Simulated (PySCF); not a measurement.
# methacrylic acid (C₄H₆O₂): geometry, NMR shifts, spin-spin couplings, electronic excitations and core binding energies

Wanted: the NMR shifts, spin-spin couplings, electronic excitations and core binding energies of methacrylic acid (C₄H₆O₂) (`C=C(C)C(=O)O`), by calculation.

The runs use PySCF 2.14.0, with density-fitted response routines of our own; the level of theory stands in each step. All values are computed, except where a source is named. Atoms count from 0, in the outputs and in this text.

## 1. Starting geometry

12 atoms, charge 0, multiplicity 1; geometry from: MMFF94s.

Bonds of the start (Å): C0–C1 1.34, C1–C2 1.50, C1–C3 1.48, C3–O4 1.22, C3–O5 1.34, C0–H6 1.09, C0–H7 1.09, C2–H8 1.10, C2–H9 1.10, C2–H10 1.10, O5–H11 0.98.

## 2. Geometry optimisation at PBE0-D3(BJ)/def2-SVP

Job settings and geometry (Å):

```
{"job": {"xc": "PBE0", "basis": "def2-SVP", "d3": "d3bj", "grid": 1, "kind": "geom"}, "charge": 0, "multiplicity": 1}
C     -0.858223     1.127640    -0.594843
C     -0.206500     0.048655    -0.129524
C     -0.699028    -1.349427    -0.345957
C      1.056558     0.163974     0.637486
O      1.695261    -0.771723     1.086074
O      1.469022     1.430314     0.812900
H     -0.492187     2.137236    -0.432197
H     -1.782387     1.029757    -1.155230
H     -0.887043    -1.843092     0.613275
H     -1.633300    -1.369786    -0.917265
H      0.040938    -1.935594    -0.900971
H      2.296884     1.332044     1.326250
```

Command:

```
$ OMP_NUM_THREADS=1 python probes_run.py task.json out
```

This one command runs all jobs of the session in turn.

**Question.** This job is followed by: GIAO PBE0/pcSseg-1 NMR shielding, non-relativistic, gas phase; B3LYP/pcJ-1 indirect spin-spin coupling, non-relativistic, gas phase; TDDFT CAM-B3LYP/def2-SVPD, vertical, gas phase, core orbitals frozen in the response; GIAO KT3/pcSseg-2 NMR shielding, non-relativistic, gas phase; delta-SCF UKS SCAN, pcX-2 on the ionised atom, pcseg-1 elsewhere, spin-free X2C. What will the session give for the following? point group; rotational constants (main isotopes); ¹³C shifts against TMS (PBE0/pcSseg-1); ¹H shifts against TMS (PBE0/pcSseg-1, means over atoms taken as alike); ¹⁷O shifts against H2O (PBE0/pcSseg-1); largest coupling of the table (B3LYP/pcJ-1); lowest singlet (CAM-B3LYP/def2-SVPD); brightest single state of those computed; lowest triplet; vertical ionisation energy (ΔSCF); vertical electron affinity (ΔSCF); C1s binding energies, SCAN/pcX-2; O1s binding energies, SCAN/pcX-2; range of the shift of O4.

As calculated:

| quantity | value |
| --- | --- |
| point group | Cs |
| rotational constants (main isotopes) | 5.39, 3.52, 2.16 GHz |
| ¹³C shifts against TMS (PBE0/pcSseg-1) | 169.4, 143.4, 135.6, 21.5 ppm |
| ¹H shifts against TMS (PBE0/pcSseg-1, means over atoms taken as alike) | 6.57, 6.06, 5.50, 1.96 ppm |
| ¹⁷O shifts against H2O (PBE0/pcSseg-1) | 430.3, 198.3 ppm |
| largest coupling of the table (B3LYP/pcJ-1) | ¹J(C,H) C0–H6, 172.8 Hz |
| lowest singlet (CAM-B3LYP/def2-SVPD) | 5.17 eV (240 nm), f = 0.000 |
| brightest single state of those computed | state 2, 6.21 eV, f = 0.309 |
| lowest triplet | 3.74 eV |
| vertical ionisation energy (ΔSCF) | 10.21 eV |
| vertical electron affinity (ΔSCF) | -0.46 eV (unbound: the value hangs on the basis) |
| C1s binding energies, SCAN/pcX-2 | C3 294.66, C1 291.25, C2 290.99, C0 290.59 eV |
| O1s binding energies, SCAN/pcX-2 | O5 539.99, O4 537.65 eV |
| range of the shift of O4 | 393.1 to 430.3 ppm |

In words: At PBE0/pcSseg-1: The widest tensor belongs to O4: span 609 ppm, with a paramagnetic part of -499 ppm. Couplings across rotatable bonds belong to this one conformer; where others are populated, the observed values are averages. The acid proton is that of the lone molecule; in solution hydrogen bonds move it to about 10 to 13 ppm. The lowest singlet, at 5.17 eV, is HOMO−1→LUMO 0.93 and is dark; of the 10 states computed, the strongest absorption comes from state 2 at 6.21 eV. The lowest triplet lies 1.43 eV below the lowest singlet (triplets in Tamm-Dancoff, singlets in full TDDFT). The dipole moment, 1.82 D, compares with 1.65 D measured (one conformer here). C3 (carboxylic acid carbon) binds its C1s electron 4.07 eV more tightly than C0 (β carbon of a C=C–C=O unit). The O1s levels kept as sound span 2.34 eV, from O4 (carbonyl oxygen) up to O5 (acid hydroxyl oxygen).

**Sources of the measured values.**

Muller, Mokrushina, Arlt, J. Chem. Eng. Data 57 (2012) 1231, supporting information reports: dipole moment (phase not stated) 1.65 D.

Timing: 6 timed runs behind this (inputs of 12 atoms) needed 8.2 to 79 s of wall time each (median 31 s), on one thread of Arm Neoverse V2. Among them: PBE0/pcSseg-1 NMR shielding, 8.2 s; B3LYP/pcJ-1 indirect spin-spin coupling, 19 s; PBE0-D3(BJ)/def2-SVP geometry optimisation, 30 s; KT3/pcSseg-2 NMR shielding, 47 s; TDDFT CAM-B3LYP/def2-SVPD, 79 s. Each time covers all that its run computed. The hosts were shared with other jobs, which can slow a run.
